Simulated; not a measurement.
According to PBEsol in a plane-wave PAW code, Fe in the bcc (W type) structure (Im-3m) relaxes to a = 2.785 Å.

Electronic character: metallic (no gap). The magnetic state found is ferromagnetic.

An equation-of-state fit gives a bulk modulus of 224 GPa. The relaxed-ion elastic constants in GPa are C11 = 324, C12 = 176, C44 = 137. The elastic constants imply a Debye temperature near 531 K.

Measured, for comparison: a (Å) 2.853 [static lattice; 0 K; as given in Daniel Mejia-Rodriguez, S. B. Trickey, Physical review. B. (2018), arXiv:1807.09216] against 2.785; B₀ (GPa) 174 [static lattice; 0 K; as given in H. Levämäki, M. P. J. Punkkinen, K. Kokko et al., Physical Review B (2014), arXiv:1402.3671] against 224; C11 (GPa) 243 [0 K or low temperature; 4 K; as given in Xianwei Sha, R. E. Cohen, Physical Review B (2006), arXiv:cond-mat/0612308] against 324. The calculation is for a static lattice.

The PBEsol relaxation kept the symmetry of its start. Spin order of the final state: ferromagnetic, chosen from 3 collinear starts compared on coarse meshes (ties went to the first, and starts can fall back to one state), not a proven ground state. Textbook magnetic order: ferromagnetic. As this level gives no gap, shear constants depend on the k-mesh and smearing (Fermi–Dirac, 0.1 eV here). On the denser mesh and wider smearing of the elastic run this cell carries a stress of 0.4 GPa.

Potentials: the earlier of the program's two PAW sets. The files were generated under PBE; for other functionals the program regenerates the frozen cores, and for LDA and PBEsol the local potential too.
